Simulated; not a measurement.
Q: Li$_{2}$O (anti-fluorite, Fm-3m) is relaxed with plane-wave PAW PBE. What lattice parameters of the conventional cell result?

A: a = 4.626 Å.

Q: Is it a metal or does it have a gap at this level?

A: A gap of 4.98 eV, indirect.

Measured, for comparison: gap (eV) 8.00 [temperature not stated; as given in arXiv:1807.05623] against 4.98; a (Å) 4.573 [0 K or low temperature; as given in Alok Shukla, Michael Dolg, Peter Fulde et al., The Journal of Chemical Physics (1998), arXiv:cond-mat/9803380] against 4.626. The calculation is for a static lattice.

The PBE relaxation started from a filed rhombohedral cell of Li$_{2}$O and ended in the cubic anti-fluorite structure. The volume moved by -18 % from the start of the relaxation.

Potentials: the later of the program's two PAW sets.
